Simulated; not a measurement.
## Property card for CaF2

CaF2:
```
CaF2
1.0
    0.00000     2.73368     2.73368
    2.73368     0.00000     2.73368
    2.73368     2.73368     0.00000
Ca F
1 2
Direct
  0.00000   0.00000   0.00000
  0.25000   0.25000   0.25000
  0.75000   0.75000   0.75000
```

Space group Fm-3m (No. 225), fluorite; conventional cell a = 5.4674 Å, b = 5.4674 Å, c = 5.4674 Å, α = 90.00°, β = 90.00°, γ = 90.00°.

Method: HSE06 (plane waves, PAW). Geometry: relaxed at this level of theory. Other levels are named where they apply.

**Cell and energy**

```
Quantity              Value
---------------  ----------
Volume per atom    13.62 Å³
Density          3.17 g/cm³
```

**Electronic structure**

```
Property                                               Value
----------------------------------------  ------------------
Band gap                                  9.35 eV (indirect)
Valence-band maximum                                    at X
Conduction-band minimum                                 at Γ
Smallest direct gap on the standard path             9.62 eV
```

**Mechanics**

```
Quantity                               Value
----------------------------------  --------
Bulk modulus (Birch–Murnaghan fit)  83.4 GPa
Pressure derivative B′                   4.5
```

**Charges**

```
Property                     Value
-------------  -------------------
Bader charges  Ca +1.72, F -0.86 e
```

Measured values beside these (the calculation is for a static lattice, so differences also hold thermal and zero-point effects unless the basis says static lattice):

```tsv
quantity	measured	HSE06	basis and source
gap (eV)	11.80	9.35	indirect; temperature not stated; as given in E. Cadelano, G. Cappellini, The European Physical Journal B (2011), arXiv:1107.5962
a (Å)	5.466	5.467	temperature not stated; as given in M. Råsander, M. A. Moram, The Journal of Chemical Physics (2015), arXiv:1505.02379
B₀ (GPa)	83.0	83.4	temperature not stated; as given in On the Morphology of Group II Metal Fluoride Nanocrystals at Finite Temperature and Partial Pressure of HF, PMC6154342
```

The cell was relaxed with HSE06 under the symmetry of its start. The hybrid was solved on a coarse mesh, the path and, where they were found, the r²SCAN edge points; its band edges are the extreme levels among these.

Potentials: the later of the program's two PAW sets.
